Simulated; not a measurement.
# C₂H₆B radical: single points with varied inputs

How do the results and run time of C₂H₆B radical respond when the settings are drawn wide?

Program: an electronic-structure code, Gaussian basis. Level of theory: the settings change from run to run. These are calculated values, not measurements.

## (1) The molecule

The geometry comes from an earlier relaxation with PBE0-D4 in a triple-zeta def2 set; it is a stationary point, not always the lowest conformer.

SMILES `C[B]C`, 9 atoms, charge 0, spin multiplicity 2.

Atoms are counted from 1 here; the program's logs count them from 0.

Bond lengths: C1–B2 1.545 Å, C1–H4 1.098 Å, C1–H5 1.092 Å, C1–H6 1.101 Å, B2–C3 1.545 Å, C3–H7 1.098 Å, C3–H8 1.092 Å, C3–H9 1.101 Å. Angles: B2–C1–H4 113.9°, B2–C1–H5 114.6°, B2–C1–H6 105.5°, H4–C1–H5 109.4°, H4–C1–H6 106.7°, H5–C1–H6 106.0°, C1–B2–C3 129.9°, B2–C3–H7 114.1°, B2–C3–H8 114.3°, B2–C3–H9 105.7°, H7–C3–H8 109.4°, H7–C3–H9 106.9°, H8–C3–H9 105.8°.

## (2) PBE0-DH/cc-pVDZ

Input file in.yaml:

```yaml
crystal:
  periodic: [false, false, false]
  atoms:
    - {symbol: C, position_ang: [-0.649319, 0.919397, -0.823262]}
    - {symbol: B, position_ang: [0.604101, 0.332183, -0.137647]}
    - {symbol: C, position_ang: [0.751439, -0.927520, 0.744459]}
    - {symbol: H, position_ang: [-1.398501, 0.166265, -1.099903]}
    - {symbol: H, position_ang: [-0.440505, 1.557318, -1.684112]}
    - {symbol: H, position_ang: [-1.119518, 1.570997, -0.070371]}
    - {symbol: H, position_ang: [0.009172, -1.709418, 0.537921]}
    - {symbol: H, position_ang: [1.751432, -1.366003, 0.737807]}
    - {symbol: H, position_ang: [0.580199, -0.589418, 1.778008]}
basis:
  gaussian: {orbitals: cc-pVDZ}
magnetization: {spin_polarized: true, initial_magnetization: 1}
hamiltonian: {xc: {name: PBE0-DH}}
```

The run is started by

```bash
$ dft run in.yaml --threads 2 --pin off --events-out ev --progress --plain --max-ram 32768MiB --backend cpu
```

The program printed:

```text
Functional definition: PBE0-DH
  name "PBE0-DH"
  cite "Brémond & Adamo, J. Chem. Phys. 135, 024106 (2011) doi:10.1063/1.3604569"
  cite "Perdew, Burke & Ernzerhof, Phys. Rev. Lett. 77, 3865 (1996) doi:10.1103/PhysRevLett.77.3865"
  parameter a = 1/2
  parameter c = 1/8
  exchange = (1 - a)*pbe_x + a*exact_x
  correlation = (1 - c)*pbe_c + c*(mp2_os + mp2_ss)
651 factors; integrals over basis functions are off by at most 1.1e-3 eV
mean field evaluation 1: about -2837.0470 eV, gradient 2.9e1 eV
mean field evaluation 2: about -2837.1189 eV, gradient 2.9e1 eV
mean field evaluation 4: about -2841.1340 eV, gradient 1.1e0 eV
mean field evaluation 8: about -2841.1517 eV, gradient 3.1e-2 eV
mean field evaluation 16: about -2841.1518 eV, gradient 4.3e-4 eV
mean field -2841.15177650 eV, -104.4104019845 hartree, gradient 7.4e-6 eV, S^2 0.752241; 0 other end points of the search recorded, 0 dependent functions left out
3 core orbitals not correlated: weight in the atoms' cores, before any rotation towards them, 1.000 or more for the frozen orbitals, at most 0.000 for the correlated occupied ones
reference -2841.15179252 eV, -104.4104025733 hartree; 9, 8 occupied and 60, 61 virtual orbitals, 651 factors
second order -11.86259129 eV of doubles, -0.00000000 eV of singles
Total energy: -2842.63461643 eV, -104.4648953470 hartree
```

Run time: 2.3 s. Hardware: 2 threads, shared host.

⟨S²⟩ 0.752.

## (3) SPW92/def2-mTZVP

This run has multiplicity 4, a grid of angular degree 11, the search for lower states set to light.

in.yaml: that of step 2 with these lines changed.

```diff
@@ -13,4 +13,5 @@
 basis:
-  gaussian: {orbitals: cc-pVDZ}
-magnetization: {spin_polarized: true, initial_magnetization: 1}
-hamiltonian: {xc: {name: PBE0-DH}}
+  gaussian: {orbitals: def2-mTZVP, final_grid: {core_spheres: 5, valence_spheres: 4, degree: 11}}
+magnetization: {spin_polarized: true, initial_magnetization: 3}
+hamiltonian: {xc: {name: SPW92}}
+scf: {lower_state_search: light}
```

The command is unchanged.

The program printed:

```text
Functional definition: SPW92
  name "SPW92"
  cite "Dirac, Proc. Camb. Phil. Soc. 26, 376 (1930) doi:10.1017/S0305004100016108"
  cite "Slater, Phys. Rev. 81, 385 (1951) doi:10.1103/PhysRev.81.385"
  cite "Perdew & Wang, Phys. Rev. B 45, 13244 (1992) doi:10.1103/PhysRevB.45.13244"
  exchange = slater_x
  correlation = pw_c
806 factors; their error is unknown
mean field evaluation 1: about -2800.1997 eV, gradient 4.9e1 eV
mean field evaluation 2: about -2783.4518 eV, gradient 7.0e1 eV
mean field evaluation 4: about -2812.0026 eV, gradient 4.7e0 eV
mean field evaluation 8: about -2812.0438 eV, gradient 5.1e-1 eV
mean field evaluation 16: about -2812.0455 eV, gradient 1.2e-4 eV
mean field -2812.04549718 eV, -103.3407659483 hartree, gradient 2.5e-5 eV, S^2 3.752624; 1 other end points of the search recorded, 0 dependent functions left out
reference -2812.04552068 eV, -103.3407668121 hartree; 13, 10 occupied and 62, 65 virtual orbitals, 806 factors
Total energy: -2812.04552068 eV, -103.3407668121 hartree
```

Wall time 0.96 s (2 threads, shared host).

⟨S²⟩ 3.753.

## (4) B97M-V/ANO-RCC-VTZP

Options: atoms shaken by 0.15 Å, a grid of angular degree 23, the search for lower states set to light.

Input file in.yaml:

```yaml
crystal:
  periodic: [false, false, false]
  atoms:
    - {symbol: C, position_ang: [-0.865580, 1.022387, -0.712607]}
    - {symbol: B, position_ang: [0.558597, 0.530645, -0.156990]}
    - {symbol: C, position_ang: [0.630358, -1.073884, 0.744651]}
    - {symbol: H, position_ang: [-1.529195, -0.050682, -1.020195]}
    - {symbol: H, position_ang: [-0.630120, 1.582048, -1.980942]}
    - {symbol: H, position_ang: [-1.093007, 1.491308, 0.050458]}
    - {symbol: H, position_ang: [-0.015198, -1.669617, 0.655596]}
    - {symbol: H, position_ang: [1.956121, -1.483071, 0.961599]}
    - {symbol: H, position_ang: [0.622909, -0.485310, 1.869886]}
basis:
  gaussian: {orbitals: ANO-RCC-VTZP, final_grid: {core_spheres: 8, valence_spheres: 7, degree: 23}}
magnetization: {spin_polarized: true, initial_magnetization: 1}
hamiltonian: {xc: {name: B97M-V}}
scf: {lower_state_search: light}
output: {forces: true}
```

The command is unchanged.

The program printed:

```text
Functional definition: B97M-V
  name "B97M-V"
  cite "Mardirossian & Head-Gordon, J. Chem. Phys. 142, 074111 (2015) doi:10.1063/1.4907719"
  cite "Becke, J. Chem. Phys. 107, 8554 (1997) doi:10.1063/1.475007"
  cite "Vydrov & Van Voorhis, J. Chem. Phys. 133, 244103 (2010) doi:10.1063/1.3521275"
  # Of w^i u^j: cxij and so on, Table III.
  parameter cx00 = 1.000
  parameter cx01 = 1.308
  parameter cx02 = 1.901
  parameter cx10 = 0.416
  parameter cx11 = 3.070
  parameter css00 = 1.000
  parameter css02 = -1.855
  parameter css10 = -5.668
  parameter css32 = -20.497
  parameter css42 = -20.364
  parameter cos00 = 1.000
  parameter cos01 = 1.573
  parameter cos03 = -6.298
  parameter cos10 = 2.535
  parameter cos32 = -6.427
  parameter b = 6.0
  parameter c = 0.01
  gx(w, u) = cx00 + cx01*u + cx02*u^2 + (cx10 + cx11*u)*w
  gss(w, u) = css00 + css02*u^2 + css10*w + (css32*w^3 + css42*w^4)*u^2
  gos(w, u) = cos00 + cos01*u + cos03*u^3 + cos10*w + cos32*w^3*u^2
  exchange = spin_sum(e_x_unif_s*gx(b97_w, b97_u_x))
  correlation = spin_sum(e_c_pw_mod_same_spin*gss(b97_w, b97_u_same))
      + integral(e_c_pw_mod_opposite_spin*gos(b97_w_opposite, b97_u_opposite)) + vv10(b, c)
1048 factors; their error is unknown
mean field evaluation 1: about -2831.0764 eV, gradient 4.9e1 eV
mean field evaluation 2: about -2812.4983 eV, gradient 6.7e1 eV
mean field evaluation 4: about -2842.8803 eV, gradient 4.1e0 eV
mean field evaluation 8: about -2842.9528 eV, gradient 2.9e-1 eV
mean field evaluation 16: about -2842.9531 eV, gradient 1.8e-4 eV
mean field -2842.95308478 eV, -104.4765988429 hartree, gradient 6.5e-5 eV, S^2 0.753135; 0 other end points of the search recorded, 0 dependent functions left out
the calculation of the forces begins
reference -2842.95321582 eV, -104.4766036585 hartree; 12, 11 occupied and 162, 163 virtual orbitals, 1048 factors
Total energy: -2842.95321582 eV, -104.4766036585 hartree
Relativity: scalar
Atom 0 at    -0.865580     1.022387    -0.712607 Å, force     4.140384    -7.589205   -11.567110 eV/Å
Atom 1 at     0.558597     0.530645    -0.156990 Å, force    -1.069312    -3.576238     0.750850 eV/Å
Atom 2 at     0.630358    -1.073884     0.744651 Å, force    14.132067    13.232119     3.827619 eV/Å
Atom 3 at    -1.529195    -0.050682    -1.020195 Å, force     1.567983     3.427769     1.239350 eV/Å
Atom 4 at    -0.630120     1.582048    -1.980942 Å, force    -1.083774    -1.127013     4.433103 eV/Å
Atom 5 at    -1.093007     1.491308     0.050458 Å, force    -3.683698     5.415373     6.599346 eV/Å
Atom 6 at    -0.015198    -1.669617     0.655596 Å, force    -9.054560    -8.877455    -1.329369 eV/Å
Atom 7 at     1.956121    -1.483071     0.961599 Å, force    -4.420598     0.824586    -1.179892 eV/Å
Atom 8 at     0.622909    -0.485310     1.869886 Å, force    -0.528493    -1.729936    -2.773897 eV/Å
Dipole moment:    -0.145059    -0.010306    -0.001424 e Å
```

Run time: 9 s. Hardware: 2 threads, shared host.

Largest force 19.735 eV/Å, dipole 0.70 D, ⟨S²⟩ 0.753.

## (5) PBE-QIDH/def2-TZVP

This run has charge +1, multiplicity 1, finite nuclei.

Input file in.yaml:

```yaml
crystal:
  periodic: [false, false, false]
  atoms:
    - {symbol: C, position_ang: [-0.649319, 0.919397, -0.823262]}
    - {symbol: B, position_ang: [0.604101, 0.332183, -0.137647]}
    - {symbol: C, position_ang: [0.751439, -0.927520, 0.744459]}
    - {symbol: H, position_ang: [-1.398501, 0.166265, -1.099903]}
    - {symbol: H, position_ang: [-0.440505, 1.557318, -1.684112]}
    - {symbol: H, position_ang: [-1.119518, 1.570997, -0.070371]}
    - {symbol: H, position_ang: [0.009172, -1.709418, 0.537921]}
    - {symbol: H, position_ang: [1.751432, -1.366003, 0.737807]}
    - {symbol: H, position_ang: [0.580199, -0.589418, 1.778008]}
basis:
  gaussian: {orbitals: def2-TZVP, nuclear_model: gaussian}
total_charge: 1
hamiltonian: {xc: {name: PBE-QIDH}}
output: {forces: true}
```

The command is unchanged.

The program printed:

```text
Functional definition: PBE-QIDH
  name "PBE-QIDH"
  cite "Brémond, Sancho-García, Pérez-Jiménez & Adamo, J. Chem. Phys. 141, 031101 (2014) doi:10.1063/1.4890314"
  cite "Perdew, Burke & Ernzerhof, Phys. Rev. Lett. 77, 3865 (1996) doi:10.1103/PhysRevLett.77.3865"
  parameter a = 3^(-1/3)
  parameter c = 1/3
  exchange = (1 - a)*pbe_x + a*exact_x
  correlation = (1 - c)*pbe_c + c*(mp2_os + mp2_ss)
882 factors; integrals over basis functions are off by at most 1.2e-3 eV
mean field evaluation 1: about -2824.5053 eV, gradient 5.7e1 eV
mean field evaluation 2: about -2824.5039 eV, gradient 5.7e1 eV
mean field evaluation 4: about -2831.4055 eV, gradient 2.1e0 eV
mean field evaluation 8: about -2831.4213 eV, gradient 1.2e-1 eV
mean field evaluation 16: about -2831.4214 eV, gradient 1.6e-5 eV
mean field -2831.42141088 eV, -104.0528176434 hartree, gradient 5.1e-6 eV, S^2 0.000000; 0 other end points of the search recorded, 0 dependent functions left out
3 core orbitals not correlated: weight in the atoms' cores, before any rotation towards them, 1.000 or more for the frozen orbitals, at most 0.000 for the correlated occupied ones
reference -2831.42142199 eV, -104.0528180518 hartree; 8, 8 occupied and 118, 118 virtual orbitals, 882 factors
second order -12.53492048 eV of doubles, -0.00000000 eV of singles
the calculation of the forces begins
Total energy: -2835.59972882 eV, -104.2063679956 hartree
Atom 0 at    -0.649319     0.919397    -0.823262 Å, force     1.728529     1.573053    -0.036252 eV/Å
Atom 1 at     0.604101     0.332183    -0.137647 Å, force    -4.266346    -3.006544     0.266876 eV/Å
Atom 2 at     0.751439    -0.927520     0.744459 Å, force     1.963214     1.334077     0.172181 eV/Å
Atom 3 at    -1.398501     0.166265    -1.099903 Å, force     0.657819    -0.336954     0.161772 eV/Å
Atom 4 at    -0.440505     1.557318    -1.684112 Å, force    -0.184504     0.015788    -0.033742 eV/Å
Atom 5 at    -1.119518     1.570997    -0.070371 Å, force     0.114833    -0.002856    -0.011724 eV/Å
Atom 6 at     0.009172    -1.709418     0.537921 Å, force    -0.004926     0.523832    -0.558407 eV/Å
Atom 7 at     1.751432    -1.366003     0.737807 Å, force    -0.059715    -0.141254     0.098552 eV/Å
Atom 8 at     0.580199    -0.589418     1.778008 Å, force     0.051096     0.040858    -0.059255 eV/Å
Dipole moment:     0.201392     0.148004    -0.004970 e Å
```

It took 7 s on 2 threads, shared host; peak memory 0.32 GiB.

Largest force 5.226 eV/Å.

## (6) RPBE/aug-cc-pVDZ

Set apart from the defaults: charge +1, multiplicity 1, relativity set to none.

in.yaml: that of step 5 with these lines changed.

```diff
@@ -13,5 +13,5 @@
 basis:
-  gaussian: {orbitals: def2-TZVP, nuclear_model: gaussian}
+  gaussian: {orbitals: aug-cc-pVDZ}
 total_charge: 1
-hamiltonian: {xc: {name: PBE-QIDH}}
+hamiltonian: {xc: {name: RPBE}, pseudopotentials: {relativity: none}}
 output: {forces: true}
```

Launched as before.

The program printed:

```text
Functional definition: RPBE
  name "RPBE"
  cite "Hammer, Hansen & Nørskov, Phys. Rev. B 59, 7413 (1999) doi:10.1103/PhysRevB.59.7413"
  cite "Perdew, Burke & Ernzerhof, Phys. Rev. Lett. 77, 3865 (1996) doi:10.1103/PhysRevLett.77.3865"
  parameter kappa = 0.804
  parameter beta = 0.06672455060314922
  exchange = rpbe_x(kappa = kappa, mu = beta*pi^2/3)
  correlation = pbe_c(beta = beta)
1053 factors; their error is unknown
mean field evaluation 1: about -2816.5964 eV, gradient 9.9e1 eV
mean field evaluation 2: about -2789.9854 eV, gradient 1.3e2 eV
mean field evaluation 4: about -2839.4601 eV, gradient 1.0e1 eV
mean field evaluation 8: about -2839.7586 eV, gradient 1.6e-1 eV
mean field evaluation 16: about -2839.7587 eV, gradient 7.5e-5 eV
mean field -2839.75865279 eV, -104.3592056326 hartree, gradient 7.5e-5 eV, S^2 0.000000; 0 other end points of the search recorded, 0 dependent functions left out
the calculation of the forces begins
reference -2839.75870019 eV, -104.3592073743 hartree; 11, 11 occupied and 112, 112 virtual orbitals, 1053 factors
Total energy: -2839.75870019 eV, -104.3592073743 hartree
Atom 0 at    -0.649319     0.919397    -0.823262 Å, force     1.959173     1.315351     0.061929 eV/Å
Atom 1 at     0.604101     0.332183    -0.137647 Å, force    -3.811103    -2.704320     0.218774 eV/Å
Atom 2 at     0.751439    -0.927520     0.744459 Å, force     1.841136     1.525755    -0.112547 eV/Å
Atom 3 at    -1.398501     0.166265    -1.099903 Å, force     0.182897    -0.715019    -0.036801 eV/Å
Atom 4 at    -0.440505     1.557318    -1.684112 Å, force    -0.114903     0.406422    -0.535382 eV/Å
Atom 5 at    -1.119518     1.570997    -0.070371 Å, force    -0.158721     0.383033     0.367159 eV/Å
Atom 6 at     0.009172    -1.709418     0.537921 Å, force    -0.394643     0.021151    -0.626334 eV/Å
Atom 7 at     1.751432    -1.366003     0.737807 Å, force     0.509580    -0.426985     0.139154 eV/Å
Atom 8 at     0.580199    -0.589418     1.778008 Å, force    -0.013416     0.194612     0.524047 eV/Å
Dipole moment:     0.150520     0.117928     0.005005 e Å
```

Run time: 2.2 s. Hardware: 2 threads, shared host.

Largest force 4.678 eV/Å.

(Continued in part 2 of 2.)
